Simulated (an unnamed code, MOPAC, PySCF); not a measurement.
Molecule: trans-butane, C₄H₁₀, charge 0, multiplicity 1. SMILES: CCCC
Geometry from a B3LYP-D3(BJ)/def2-TZVP (unnamed code) optimisation:
```
C
H 1 1.0951
H 1 1.0951 2 106.04
C 1 1.5258 2 109.59 3 -118.21
H 4 1.0916 1 111.56 2 57.99
H 4 1.0928 5 107.74 1 -122.14
H 4 1.0928 5 107.74 6 -115.73
C 1 1.5272 2 109.10 3 117.38
H 8 1.0951 1 109.10 2 180.00
H 8 1.0951 9 106.04 1 117.38
C 8 1.5258 9 109.59 10 118.21
H 11 1.0916 8 111.56 9 -57.99
H 11 1.0928 12 107.74 8 122.14
H 11 1.0928 12 107.74 13 115.73
```

PM3 beside other levels, property by property. Terms: spin-orbit terms left out; non-relativistic; open shells spin-unrestricted; 6-31G* and kin with 6d, 5d where marked; no dispersion term unless named; frozen cores in correlated levels. CBS(X,Y): correlation extrapolated as X^-3; Hartree-Fock from the larger set. [CCSD(T)-MP2]/basis is that difference in the basis named. Ab initio and DFT rows: single points at B3LYP-D3(BJ) geometries (unnamed code), with unscaled harmonic terms from B3LYP/6-31G* at its own minima, enthalpies of formation by atomisation with measured atoms. Semi-empirical rows: MOPAC heats of formation at their own minima for 298 K.

Measured values: Active Thermochemical Tables 1.112 (ions: stationary electron), as tabulated in the package chemicals; Active Thermochemical Tables 1.112 (ions: stationary electron), as tabulated in the package chemicals; G2/97 table in ASE (Curtiss et al.); they hold spin-orbit and core effects, anharmonicity and other conformers. Coupled cluster (unnamed code) is a level with limits of its own, used here on species with T1 under 0.025 (0.045 for open shells) and stable references: RI-MP2/CBS(cc-pVTZ,cc-pVQZ)+[CCSD(T)-MP2]/cc-pVTZ.

| property | PM3 (MOPAC) | HF/6-31G* (unnamed code) | M06-2X/def2-TZVPD (PySCF) | B2PLYP-D3(BJ)/def2-TZVPD (unnamed code + dftd3) | to compare with |
|---|---|---|---|---|---|
| C-C bond dissociation enthalpy at 298 K, to [CH2]C (C2H5) + [CH2]C (C2H5) (kcal/mol) | 58.1 | 59.1 | 87.3 | 84.3 | 87.9 measured |
| C-C bond dissociation enthalpy at 298 K, to [CH3] (CH3) + [CH2]CC (kcal/mol) | 66.2 | 61.2 | 89.7 | 86.6 | 90.1 coupled cluster |
| enthalpy of formation at 298 K (kcal/mol) | -29.1 | 273.5 | -24.7 | -15.8 | -30.1 measured |

As the rows show:
- C-C bond dissociation enthalpy at 298 K, to [CH2]C (C2H5) + [CH2]C (C2H5): PM3 lies 29.8 kcal/mol below the measured value.
- C-C bond dissociation enthalpy at 298 K, to [CH3] (CH3) + [CH2]CC: PM3 lies 23.9 kcal/mol below coupled cluster.
- enthalpy of formation at 298 K: PM3 lies 1.0 kcal/mol above the measured value.

The properties are those with a value to compare with, at most eight drawn at random. No case is left out for the size of its miss. Left out are saddle points of the reference geometry, anions that the best level run finds unbound, excited spin states, species near biochemistry, cases with under five habitual levels, runs that failed or whose electronic state is in doubt, and table entries that another table contradicts.
